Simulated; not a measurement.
## Mg, first-principles data

Mg:
```
Mg
1.0
    3.20992     0.00000     0.00000
   -1.60496     2.77987     0.00000
    0.00000     0.00000     5.14061
Mg
2
Direct
  0.33333   0.66667   0.75000
  0.66667   0.33333   0.25000
```

Space group P6_3/mmc (No. 194), hcp (Mg type); conventional cell a = 3.210 Å, b = 3.210 Å, c = 5.141 Å, α = 90.00°, β = 90.00°, γ = 120.00°.

Method: PBE in a plane-wave PAW code. The cell and atoms are relaxed at this level. Other levels are named where they apply.

**Cell and energy**

| Item | Value |
|---|---|
| Volume per atom | 22.94 Å³ |
| Density | 1.76 g/cm³ |

**Electronic structure**

| Quantity | Value |
|---|---|
| Electronic character | metallic (no gap) |
| Density of states at the Fermi level | 0.41 states/eV per atom (mean over ±0.08 eV) |

**Mechanics**

| Item | Value |
|---|---|
| Bulk modulus (Birch–Murnaghan fit) | 359 kbar |
| Pressure derivative B′ | 4.0 |
| Elastic constants (relaxed ions, GPa) | C11 = 60.7, C12 = 25.2, C13 = 21.3, C33 = 68.6, C44 = 18.4 |
| Mechanical stability | stable (all eigenvalues of C positive) |
| Hill bulk and shear moduli | 36.2 and 19.0 GPa |
| Young's modulus | 48.5 GPa |
| Poisson's ratio | 0.28 |
| Debye temperature from the elastic constants | 383 K |

Measured values beside these (the calculation is for a static lattice, so differences also hold thermal and zero-point effects unless the basis says static lattice):

```tsv
quantity	measured	PBE	basis and source
V (Å³/atom)	22.65	22.94	static lattice; 0 K; as given in K. Lejaeghere, V. Van Speybroeck, G. Van Oost et al., Critical reviews in solid state and materials sciences (2013), arXiv:1204.2733
B₀ (GPa)	38.6	35.9	static lattice; 0 K; as given in K. Lejaeghere, V. Van Speybroeck, G. Van Oost et al., Critical reviews in solid state and materials sciences (2013), arXiv:1204.2733
C11 (GPa)	63.5	60.7	0 K or low temperature; 0 K; extrapolated to 0 K; zero-point effects included; as given in arXiv:2305.03577
C12 (GPa)	25.9	25.2	0 K or low temperature; 0 K; extrapolated to 0 K; zero-point effects included; as given in arXiv:2305.03577
C13 (GPa)	21.7	21.3	0 K or low temperature; 0 K; extrapolated to 0 K; zero-point effects included; as given in arXiv:2305.03577
C33 (GPa)	66.5	68.6	0 K or low temperature; 0 K; extrapolated to 0 K; zero-point effects included; as given in arXiv:2305.03577
C44 (GPa)	18.4	18.4	0 K or low temperature; 0 K; extrapolated to 0 K; zero-point effects included; as given in arXiv:2305.03577
```

The PBE relaxation kept the symmetry of its start. As this level gives no gap, shear constants depend on the k-mesh and smearing (Fermi–Dirac, 0.1 eV here). Axis ratios of metals converge slowly with the k-mesh, so a and c are less sure than the volume. On the denser mesh and wider smearing of the elastic run this cell carries a stress of 0.5 GPa.

Potentials: the later of the program's two PAW sets.
